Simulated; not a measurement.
# NH2Cl (triplet): one geometry, many settings at distance Cl1–H2 along a hydrogen transfer = 1.422 Å

Aim: run NH2Cl (triplet) at one geometry under a spread of methods and options, and see what each costs and gives.

Program: an electronic-structure code, Gaussian basis. Level of theory: the settings change from run to run. These are calculated values, not measurements.

5 further runs of the same task are left out: 5 that didn't finish.

## Step 1: The geometry

The geometry derives from fragments relaxed apart (PBE0/def2-TZVP) and kept rigid, so it is no stationary point. A hydrogen atom is moved between rigid fragments.

4 atoms, charge 0, spin multiplicity 3.

Atoms are counted from 1 here; the program's logs count them from 0.

Bond lengths: Cl1–H2 1.422 Å, H2–N3 1.231 Å, N3–H4 1.040 Å. Angles: Cl1–H2–N3 180.0°, H2–N3–H4 105.0°.

## Step 2: HF/STO-3G

The input, in.yaml:

```yaml
crystal:
  periodic: [false, false, false]
  atoms:
    - {symbol: Cl, position_ang: [-0.806953, 0.019664, 0.000000]}
    - {symbol: H, position_ang: [0.615047, 0.019664, 0.000000]}
    - {symbol: N, position_ang: [1.846047, 0.019664, 0.000000]}
    - {symbol: H, position_ang: [2.115129, -0.984563, 0.000000]}
basis:
  gaussian: {orbitals: STO-3G}
magnetization: {spin_polarized: false, initial_magnetization: 2}
hamiltonian: {xc: hf}
output: {forces: true, orbitals: {seedname: orbitals}}
```

Started as:

```sh
$ dft run in.yaml --threads 1 --pin off --events-out ev --progress --plain --max-ram 2393MiB
```

What it wrote:

```text
Functional definition: HF
  name "HF"
  cite "Fock, Z. Phys. 61, 126 (1930) doi:10.1007/BF01340294"
  parent pbe
  exchange = exact_x
  correlation = 0
184 factors; integrals over basis functions are off by at most 3.0e-5 eV
mean field evaluation 1: about -13859.7383 eV, gradient 1.0e1 eV
mean field evaluation 2: about -13859.7754 eV, gradient 1.0e1 eV
mean field evaluation 4: about -13860.5479 eV, gradient 1.5e0 eV
mean field evaluation 8: about -13860.5717 eV, gradient 9.9e-2 eV
mean field -13860.57192091 eV, -509.3666230604 hartree, gradient 2.0e-5 eV, S^2 2.000000; 0 other end points of the search recorded, 0 dependent functions left out
the calculation of the forces begins
reference -13860.57192091 eV, -509.3666230604 hartree; 14, 12 occupied and 2, 4 virtual orbitals, 184 factors
Total energy: -13860.57192091 eV, -509.3666230604 hartree
Atom 0 at    -0.806953     0.019664     0.000000 Å, force    -0.367441    -0.269029    -0.000000 eV/Å
Atom 1 at     0.615047     0.019664     0.000000 Å, force    -2.988067     0.880173     0.000000 eV/Å
Atom 2 at     1.846047     0.019664     0.000000 Å, force     2.582412     0.899937     0.000000 eV/Å
Atom 3 at     2.115129    -0.984563     0.000000 Å, force     0.773096    -1.511081     0.000000 eV/Å
Dipole moment:     0.861844    -0.302713     0.000000 e Å
```

Wall time 0.09 s (1 thread of Arm Neoverse V2, shared host).

## Step 3: CASCI(4,6)/6-31G

in.yaml: that of step 2 with these lines changed.

```diff
@@ -8,5 +8,5 @@
 basis:
-  gaussian: {orbitals: STO-3G}
+  gaussian: {orbitals: 6-31G}
 magnetization: {spin_polarized: false, initial_magnetization: 2}
-hamiltonian: {xc: hf}
-output: {forces: true, orbitals: {seedname: orbitals}}
+correlation: {active_space: {window: {electrons: 4, orbitals: 6}, fixed_orbitals: true, states: [{multiplicity: 3, weights: [1, 0.5]}, {multiplicity: 5, weights: [1]}]}}
+scf: {lower_state_search: light}
```

Same command.

What it wrote:

```text
Functional definition: HF
  name "HF"
  cite "Fock, Z. Phys. 61, 126 (1930) doi:10.1007/BF01340294"
  parent pbe
  exchange = exact_x
  correlation = 0
537 factors; integrals over basis functions are off by at most 1.0e-7 eV
mean field evaluation 1: about -14011.3653 eV, gradient 1.3e1 eV
mean field evaluation 2: about -14011.3666 eV, gradient 1.3e1 eV
mean field evaluation 4: about -14012.1912 eV, gradient 2.7e0 eV
mean field evaluation 8: about -14012.2603 eV, gradient 2.7e-1 eV
mean field evaluation 16: about -14009.8156 eV, gradient 3.8e0 eV
mean field evaluation 32: about -14008.7929 eV, gradient 2.2e0 eV
mean field evaluation 64: about -14008.9168 eV, gradient 3.1e-2 eV
mean field -14012.26236101 eV, -514.9411439145 hartree, gradient 1.0e-6 eV, S^2 2.000000; 7 other end points of the search recorded, 0 dependent functions left out
reference -14012.26236101 eV, -514.9411439145 hartree; 14, 12 occupied and 12, 14 virtual orbitals, 537 factors
state -14012.28351991 eV, -514.9419214897 hartree
state -14007.81076440 eV, -514.7775507566 hartree
state -14001.00107593 eV, -514.5272993211 hartree
Total energy: -14006.87599122 eV, -514.7431984756 hartree
```

It took 0.45 s on 1 thread of Arm Neoverse V2, shared host.

From the report: 100 determinants; active occupations (of the averaged states) 1.40, 1.18, 1.00, 0.41, 0.01, 0.00.

## Step 4: BCCD on ROHF/cc-pVDZ

The input, in.yaml:

```yaml
crystal:
  periodic: [false, false, false]
  atoms:
    - {symbol: Cl, position_ang: [-0.806953, 0.019664, 0.000000]}
    - {symbol: H, position_ang: [0.615047, 0.019664, 0.000000]}
    - {symbol: N, position_ang: [1.846047, 0.019664, 0.000000]}
    - {symbol: H, position_ang: [2.115129, -0.984563, 0.000000]}
basis:
  gaussian: {orbitals: cc-pVDZ, point_charges: [{charge: 0.50, position_ang: [5.664, 0.598, 0.490]}]}
magnetization: {spin_polarized: false, initial_magnetization: 2}
correlation: {method: bccd, electrons: outside_noble_gas}
output: {forces: true}
```

Same command.

What it wrote, shortened:

```text
Functional definition: HF
  name "HF"
  cite "Fock, Z. Phys. 61, 126 (1930) doi:10.1007/BF01340294"
  parent pbe
[...]
419 factors; integrals over basis functions are off by at most 1.5e-3 eV
[...]
mean field -14013.93059533 eV, -515.0024503951 hartree, gradient 1.5e-6 eV, S^2 2.000000; 6 other end points of the search recorded, 0 dependent functions left out
[...]
determinant -14013.93059533 eV, -515.0024503951 hartree, with singles and doubles -14022.51117197 eV, -515.3177807704 hartree
determinant -14011.90510630 eV, -514.9280150462 hartree, with singles and doubles -14020.39398914 eV, -515.2399757364 hartree
determinant -14010.47516755 eV, -514.8754657662 hartree, with singles and doubles -14019.24095978 eV, -515.1976026892 hartree
6 core orbitals not correlated: weight in the atoms' cores, before any rotation towards them, 1.000 or more for the frozen orbitals, at most 0.000 for the correlated occupied ones
reference -14013.93059533 eV, -515.0024503951 hartree; 8, 6 occupied and 28, 30 virtual orbitals, 419 factors
second order -7.46270301 eV of doubles, -0.17307346 eV of singles
cycle   1  -8.58840633 eV  change   -7.8e-3 eV  update   1.5e-2
[...]
cycle  15  -8.58564923 eV  change   -3.4e-7 eV  update   9.7e-7
[...]
Total energy: -14022.51624457 eV, -515.3179671850 hartree
Atom 0 at    -0.806953     0.019664     0.000000 Å, force    -0.652084    -0.228565     0.001707 eV/Å
Atom 1 at     0.615047     0.019664     0.000000 Å, force    -0.684359     0.425486    -0.004429 eV/Å
Atom 2 at     1.846047     0.019664     0.000000 Å, force     1.452530     0.167309     0.019298 eV/Å
Atom 3 at     2.115129    -0.984563     0.000000 Å, force    -0.130172    -0.407699    -0.019517 eV/Å
Dipole moment:     0.394432    -0.305392    -0.003507 e Å
```

It took 4.8 s on 1 thread of Arm Neoverse V2, shared host.

From the report: correlation -8.5856 eV; largest double amplitude 0.04.

## Step 5: CASSCF(4,3)/def2-SVP

The input, in.yaml:

```yaml
crystal:
  periodic: [false, false, false]
  atoms:
    - {symbol: Cl, position_ang: [-0.806953, 0.019664, 0.000000]}
    - {symbol: H, position_ang: [0.615047, 0.019664, 0.000000]}
    - {symbol: N, position_ang: [1.846047, 0.019664, 0.000000]}
    - {symbol: H, position_ang: [2.115129, -0.984563, 0.000000]}
basis:
  gaussian: {orbitals: def2-SVP, fitting: {mean_field: def2-universal-jkfit}}
magnetization: {spin_polarized: false, initial_magnetization: 2}
correlation: {active_space: {window: {electrons: 4, orbitals: 3}, states: [{multiplicity: 3, weights: [1, 1]}]}}
```

Same command.

What it wrote:

```text
Functional definition: HF
  name "HF"
  cite "Fock, Z. Phys. 61, 126 (1930) doi:10.1007/BF01340294"
  parent pbe
  exchange = exact_x
  correlation = 0
241 factors; integrals over basis functions are off by at most 2.1e-1 eV
mean field evaluation 1: about -14007.6477 eV, gradient 1.3e1 eV
mean field evaluation 2: about -14008.3298 eV, gradient 4.2e0 eV
mean field evaluation 4: about -14008.4856 eV, gradient 7.9e-1 eV
mean field evaluation 8: about -14008.5003 eV, gradient 3.0e-6 eV
mean field evaluation 16: about -14008.5003 eV, gradient 3.2e-5 eV
mean field evaluation 32: about -14007.9659 eV, gradient 7.6e0 eV
mean field -14008.50027204 eV, -514.8028896950 hartree, gradient 3.0e-6 eV, S^2 2.000000; 7 other end points of the search recorded, 0 dependent functions left out
reference -14008.50027204 eV, -514.8028896950 hartree; 14, 12 occupied and 28, 30 virtual orbitals, 241 factors
state -14007.75363302 eV, -514.7754512169 hartree
state -14005.99507041 eV, -514.7108252331 hartree
Total energy: -14006.87435171 eV, -514.7431382250 hartree
```

Wall time 1 s (1 thread of Arm Neoverse V2, shared host).

From the report: 9 determinants; active occupations (of the averaged states) 1.50, 1.50, 1.00.

## Step 6: CCSD(T) on UHF/6-31G

The input, in.yaml:

```yaml
crystal:
  periodic: [false, false, false]
  atoms:
    - {symbol: Cl, position_ang: [-0.806953, 0.019664, 0.000000]}
    - {symbol: H, position_ang: [0.615047, 0.019664, 0.000000]}
    - {symbol: N, position_ang: [1.846047, 0.019664, 0.000000]}
    - {symbol: H, position_ang: [2.115129, -0.984563, 0.000000]}
basis:
  gaussian: {orbitals: 6-31G}
magnetization: {spin_polarized: true, initial_magnetization: 2}
correlation: {method: ccsd_t, electrons: all}
output: {forces: true}
```

The command is unchanged.

What it wrote, shortened:

```text
Functional definition: HF
  name "HF"
  cite "Fock, Z. Phys. 61, 126 (1930) doi:10.1007/BF01340294"
  parent pbe
[...]
336 factors; integrals over basis functions are off by at most 3.0e-4 eV
[...]
mean field -14012.50276572 eV, -514.9499786248 hartree, gradient 1.8e-6 eV, S^2 2.032450; 3 other end points of the search recorded, 0 dependent functions left out
determinant -14012.50276572 eV, -514.9499786248 hartree, with singles and doubles -14016.35287321 eV, -515.0914674653 hartree
determinant -14009.98251316 eV, -514.8573610513 hartree, with singles and doubles -14013.84443500 eV, -514.9992840613 hartree
determinant -14009.93701423 eV, -514.8556889967 hartree, with singles and doubles -14013.77002009 eV, -514.9965493639 hartree
determinant -14009.28110445 eV, -514.8315847566 hartree, with singles and doubles -14013.20479364 eV, -514.9757776749 hartree
reference -14012.50276572 eV, -514.9499786248 hartree; 14, 12 occupied and 12, 14 virtual orbitals, 336 factors
second order -3.23454518 eV of doubles, -0.00000000 eV of singles
cycle   1  -3.85025599 eV  change   -1.5e-4 eV  update   1.9e-3
[...]
cycle  12  -3.85118477 eV  change    1.3e-7 eV  update   1.1e-6
perturbative correction -0.05731894 eV, -0.0021064320 hartree
[...]
Total energy: -14016.41126943 eV, -515.0936134867 hartree
Atom 0 at    -0.806953     0.019664     0.000000 Å, force    -1.943698    -0.207112    -0.000000 eV/Å
Atom 1 at     0.615047     0.019664     0.000000 Å, force     0.164911     0.680671     0.000000 eV/Å
Atom 2 at     1.846047     0.019664     0.000000 Å, force     1.358650     0.022480    -0.000000 eV/Å
Atom 3 at     2.115129    -0.984563     0.000000 Å, force     0.420137    -0.496038     0.000000 eV/Å
Dipole moment:     0.603166    -0.369610     0.000000 e Å
```

It took 2.8 s on 1 thread of Arm Neoverse V2, shared host.

From the report: ⟨S²⟩ of the determinant 2.032 (pure triplet: 2.00); correlation -3.9085 eV; T1 0.015; largest double amplitude 0.06.

## Step 7: CISD/6-31G*

in.yaml: that of step 6 with these lines changed.

```diff
@@ -8,5 +8,6 @@
 basis:
-  gaussian: {orbitals: 6-31G}
-magnetization: {spin_polarized: true, initial_magnetization: 2}
-correlation: {method: ccsd_t, electrons: all}
-output: {forces: true}
+  gaussian: {orbitals: "6-31G*"}
+magnetization: {spin_polarized: false, initial_magnetization: 2}
+correlation: {active_space: {ras: {orbitals: [6, 2, 24], electrons: 14, max_holes: 2, max_particles: 2}, fixed_orbitals: true}}
+accuracy: high
+scf: {lower_state_search: light}
```

The command is unchanged.

What it wrote:

```text
Functional definition: HF
  name "HF"
  cite "Fock, Z. Phys. 61, 126 (1930) doi:10.1007/BF01340294"
  parent pbe
  exchange = exact_x
  correlation = 0
686 factors; integrals over basis functions are off by at most 3.8e-9 eV
mean field evaluation 1: about -14012.0678 eV, gradient 1.4e1 eV
mean field evaluation 2: about -14012.0836 eV, gradient 1.4e1 eV
mean field evaluation 4: about -14012.9399 eV, gradient 2.5e0 eV
mean field evaluation 8: about -14012.9979 eV, gradient 4.7e-1 eV
mean field evaluation 16: about -14013.0032 eV, gradient 6.1e-7 eV
mean field evaluation 32: about -14010.5485 eV, gradient 3.3e0 eV
mean field evaluation 64: about -14009.7195 eV, gradient 2.2e0 eV
mean field evaluation 96: about -14012.0686 eV, gradient 1.4e1 eV
mean field -14013.00321175 eV, -514.9683696770 hartree, gradient 1.5e-8 eV, S^2 2.000000; 7 other end points of the search recorded, 0 dependent functions left out
reference -14013.00321175 eV, -514.9683696770 hartree; 14, 12 occupied and 24, 26 virtual orbitals, 686 factors
state -14020.36023596 eV, -515.2387353299 hartree
Total energy: -14020.36023596 eV, -515.2387353299 hartree
```

Run time: 3.6 s. Hardware: 1 thread of Arm Neoverse V2, shared host.

From the report: 92,016 determinants.

## Step 8: CASSCF(4,10)/6-31G*

in.yaml: that of step 7 with these lines changed.

```diff
@@ -10,4 +10,4 @@
 magnetization: {spin_polarized: false, initial_magnetization: 2}
-correlation: {active_space: {ras: {orbitals: [6, 2, 24], electrons: 14, max_holes: 2, max_particles: 2}, fixed_orbitals: true}}
-accuracy: high
-scf: {lower_state_search: light}
+hamiltonian: {pseudopotentials: {relativity: scalar}}
+correlation: {active_space: {window: {electrons: 4, orbitals: 10}}}
+output: {forces: true}
```

Launched as before.

What it wrote, shortened:

```text
Functional definition: HF
  name "HF"
  cite "Fock, Z. Phys. 61, 126 (1930) doi:10.1007/BF01340294"
  parent pbe
[...]
364 factors; integrals over basis functions are off by at most 1.0e-3 eV
[...]
mean field -14047.71913955 eV, -516.2441564925 hartree, gradient 2.5e-6 eV, S^2 2.000000; 7 other end points of the search recorded, 0 dependent functions left out
reference -14047.71913955 eV, -516.2441564925 hartree; 14, 12 occupied and 24, 26 virtual orbitals, 364 factors
state -14049.29061195 eV, -516.3019070378 hartree
[...]
Total energy: -14049.29061195 eV, -516.3019070378 hartree
Relativity: scalar
Atom 0 at    -0.806953     0.019664     0.000000 Å, force     0.064473    -0.232300     0.000000 eV/Å
Atom 1 at     0.615047     0.019664     0.000000 Å, force    -3.415622     0.771160    -0.000000 eV/Å
Atom 2 at     1.846047     0.019664     0.000000 Å, force     3.237556    -1.352486     0.000000 eV/Å
Atom 3 at     2.115129    -0.984563     0.000000 Å, force     0.113593     0.813627    -0.000000 eV/Å
Dipole moment:     0.809918    -0.335833    -0.000000 e Å
```

Run time: 18 s. Hardware: 1 thread of Arm Neoverse V2, shared host.

From the report: 2,025 determinants; active occupations 1.97, 1.00, 1.00, 0.01, 0.01, 0.01, 0.01, 0.00, 0.00, 0.00.

## Step 9: CCSDT on ROHF/cc-pVDZ

in.yaml: that of step 8 with these lines changed.

```diff
@@ -8,6 +8,4 @@
 basis:
-  gaussian: {orbitals: "6-31G*"}
+  gaussian: {orbitals: cc-pVDZ}
 magnetization: {spin_polarized: false, initial_magnetization: 2}
-hamiltonian: {pseudopotentials: {relativity: scalar}}
-correlation: {active_space: {window: {electrons: 4, orbitals: 10}}}
-output: {forces: true}
+correlation: {method: ccsdt, electrons: outside_noble_gas}
```

Same command.

What it wrote, shortened:

```text
Functional definition: HF
  name "HF"
  cite "Fock, Z. Phys. 61, 126 (1930) doi:10.1007/BF01340294"
  parent pbe
[...]
772 factors; integrals over basis functions are off by at most 2.6e-7 eV
[...]
mean field -14014.10049012 eV, -515.0086939135 hartree, gradient 2.0e-6 eV, S^2 2.000000; 8 other end points of the search recorded, 0 dependent functions left out
[...]
determinant -14014.10049012 eV, -515.0086939135 hartree, with singles and doubles -14022.60618466 eV, -515.3212724225 hartree
determinant -14011.61061283 eV, -514.9171926109 hartree, with singles and doubles -14020.11174022 eV, -515.2296032802 hartree
determinant -14010.86730041 eV, -514.8898763833 hartree, with singles and doubles -14019.40624009 eV, -515.2036766284 hartree
determinant -14010.52466010 eV, -514.8772845840 hartree, with singles and doubles -14019.24723374 eV, -515.1978332530 hartree
6 core orbitals not correlated: weight in the atoms' cores, before any rotation towards them, 1.000 or more for the frozen orbitals, at most 0.000 for the correlated occupied ones
reference -14014.10049012 eV, -515.0086939135 hartree; 8, 6 occupied and 28, 30 virtual orbitals, 772 factors
second order -7.40237104 eV of doubles, -0.15831932 eV of singles
cycle   1  -8.20184001 eV  change   -6.4e-1 eV  update   7.5e-2
[...]
cycle  22  -8.70890847 eV  change   -4.0e-7 eV  update   6.3e-7
Total energy: -14022.80939859 eV, -515.3287403965 hartree
```

It took 17 s on 1 thread of Arm Neoverse V2, shared host.

From the report: correlation -8.7089 eV; T1 0.036; largest double amplitude 0.05.

## Step 10: The runs in one table

Where basis and cores are those of an earlier UCCSDT(Q)/cc-pVDZ run (-14022.8261 eV), and the state is the same kind, the miss against it is given.

```tsv
level	correlated	functions	energy (eV)	from UCCSDT(Q) (meV)	time
HF/STO-3G		16	-13860.5719		0.09 s
CASCI(4,6)/6-31G (mean of several states)		26	-14006.8760		0.45 s
BCCD on ROHF/cc-pVDZ (beside a point charge)	outside noble gas	42	-14022.5162		4.8 s
CASSCF(4,3)/def2-SVP (mean of several states)		42	-14006.8744		1 s
CCSD(T) on UHF/6-31G	all	26	-14016.4113		2.8 s
CISD/6-31G*	outside noble gas	38	-14020.3602		3.6 s
CASSCF(4,10)/6-31G* (relativity set)		38	-14049.2906		18 s
CCSDT on ROHF/cc-pVDZ	outside noble gas	42	-14022.8094	16.7	17 s
```

## Step 11: Results

| quantity | value |
| --- | --- |
| runs | 8 |
| quickest | HF/STO-3G, 0.09 s |
| slowest | CASSCF(4,10)/6-31G* (relativity set), 18 s |

What this shows: Total energies in different bases, with other cores or another treatment of relativity can't be set against each other. CASSCF(4,10)/6-31G* (relativity set) took 200 times as long as HF/STO-3G; the jobs differ in more than the method.
